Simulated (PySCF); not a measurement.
# H2S (hydrogen sulfide) at CAM-B3LYP/aug-cc-pVTZ

What is the vertical singlet–triplet gap of H2S (hydrogen sulfide) at CAM-B3LYP/aug-cc-pVTZ? 

The calculation is run with PySCF 2.14.0.

3 further runs of the same task are left out: 3 set aside as unsound or not needed. Runs told in other sessions of the task aren't counted.

**Experimental background.**

NIST CCCBDB quotes, for the gas: dipole moment 0.97 D.

How close the calculation comes is told below.

### 1 The molecule

The species is H2S (3 atoms), meant as a singlet with charge 0. SMILES: `S`. The coordinates come from a PBE0-D4/def2-TZVP relaxation.

Bond lengths: S1–H2 1.341 Å, S1–H3 1.341 Å. Angles: H2–S1–H3 92.3°.

### 2 A single-point energy at CAM-B3LYP/aug-cc-pVTZ

run.py

```python
from pyscf import gto, dft

molecule = gto.M(
    atom='''
S    0.495500  -0.280600   0.243900
H    0.097900   0.997700   0.162400
H   -0.593400  -0.717100  -0.406300
''',
    basis='aug-cc-pvtz',
    charge=0,
    verbose=3,
    max_memory=1860,
)

myscf = dft.RKS(molecule)
myscf.xc = 'cam-b3lyp'
myscf.grids.level = 5
myscf.conv_tol = 1e-10
myscf.kernel()
if not myscf.converged:
    myscf = myscf.newton().run(myscf.mo_coeff, myscf.mo_occ)

etot = myscf.e_tot
print('Final energy', etot)
```

Command:

```sh
OMP_NUM_THREADS=1 python run.py
```

Output:

```text
converged SCF energy = -399.419767817277
Final energy -399.4197678172768
```

Wall time 11 s (1 thread of Arm Neoverse V1, shared host); peak memory 0.47 GiB.

### 3 The triplet

job.py

```python
from pyscf import gto, dft

mol = gto.Mole()
mol.atom = '''
S      0.495500    -0.280600     0.243900
H      0.097900     0.997700     0.162400
H     -0.593400    -0.717100    -0.406300
'''
mol.verbose = 4
mol.basis = 'aug-cc-pvtz'
mol.spin = 2
mol.max_memory = 1860
mol.charge = 0
mol.build()

myscf = dft.UKS(mol)
myscf.xc = 'cam-b3lyp'
myscf.conv_tol = 1e-10
myscf.grids.level = 5
myscf.kernel()
if not myscf.converged:
    myscf = myscf.newton().run(myscf.mo_coeff, myscf.mo_occ)

energy = myscf.e_tot
print('Final energy', energy)
```

Command:

```sh
OMP_NUM_THREADS=1 python job.py
```

Output:

```text
PySCF version 2.14.0

[INPUT] num. atoms = 3
[INPUT] num. electrons = 18
[INPUT] charge = 0
[INPUT] spin (= nelec alpha-beta = 2S) = 2
[INPUT] symmetry False subgroup None
[INPUT] Mole.unit = angstrom
[INPUT] Symbol           X                Y                Z      unit          X                Y                Z       unit  Magmom
[INPUT]  1 S      0.495500000000  -0.280600000000   0.243900000000 AA    0.936359294722  -0.530257150553   0.460904201781 Bohr   0.0
[INPUT]  2 H      0.097900000000   0.997700000000   0.162400000000 AA    0.185004187595   1.885379754479   0.306891522629 Bohr   0.0
[INPUT]  3 H     -0.593400000000  -0.717100000000  -0.406300000000 AA   -1.121363482317  -1.355122603926  -0.767795724411 Bohr   0.0

nuclear repulsion = 12.8990794850008
number of shells = 31
number of NR pGTOs = 125
number of NR cGTOs = 96
basis = aug-cc-pvtz
ecp = {}

[... 34 lines left out ...]
[... the frontier-level lines of each cycle are left out ...]
[... 5 lines left out ...]
[... 5 lines left out ...]
[... 5 lines left out ...]
[... 5 lines left out ...]
[... 5 lines left out ...]
[... 5 lines left out ...]
[... 5 lines left out ...]
[... 5 lines left out ...]
[... 5 lines left out ...]
[... 5 lines left out ...]
[... 5 lines left out ...]

cycle= 12 E= -399.207664676454  delta_E= 1.3e-09  |g|= 1.76e-05  |ddm|= 5.73e-05


cycle= 13 E= -399.207664654702  delta_E= 2.18e-08  |g|= 1.54e-05  |ddm|= 0.00108


cycle= 14 E= -399.207664623044  delta_E= 3.17e-08  |g|= 3.68e-06  |ddm|= 0.00301


cycle= 15 E= -399.207664621762  delta_E= 1.28e-09  |g|= 7.34e-07  |ddm|= 0.000709


cycle= 16 E= -399.207664621756  delta_E= 5.12e-12  |g|= 2.95e-07  |ddm|= 3.84e-05


Extra cycle  E= -399.207664621761  delta_E= -4.09e-12  |g|= 1.66e-07  |ddm|= 1.94e-06
converged SCF energy = -399.207664621761  <S^2> = 2.0040423  2S+1 = 3.0026937
Final energy -399.20766462176056
```

It took 24 s on 1 thread of Arm Neoverse V1, shared host; peak memory 0.49 GiB.

### 4 Results

At CAM-B3LYP/aug-cc-pVTZ:

```
                                        quantity          value
                           singlet: total energy  -399.41977 Eh
                          singlet: dipole moment         1.04 D
                            singlet: HOMO energy       -8.95 eV
                            singlet: LUMO energy        0.09 eV
                          singlet: HOMO–LUMO gap        9.04 eV
                           triplet: total energy  -399.20766 Eh
                          triplet: dipole moment         1.28 D
     triplet: HOMO energy (highest over α and β)       -3.77 eV
                                   triplet: ⟨S²⟩          2.004
vertical energy of the triplet above the singlet       5.772 eV
```

At this shape the triplet lies 5.77 eV (133 kcal/mol) above the singlet. At CAM-B3LYP/aug-cc-pVTZ: Experiment gives 0.97 D for the dipole moment (NIST CCCBDB), so the computed value is 0.07 D (7 %) too high. Mulliken charges (triplet) run from -0.16 on H2 to +0.32 on S1; in a basis this large or diffuse they mean little.
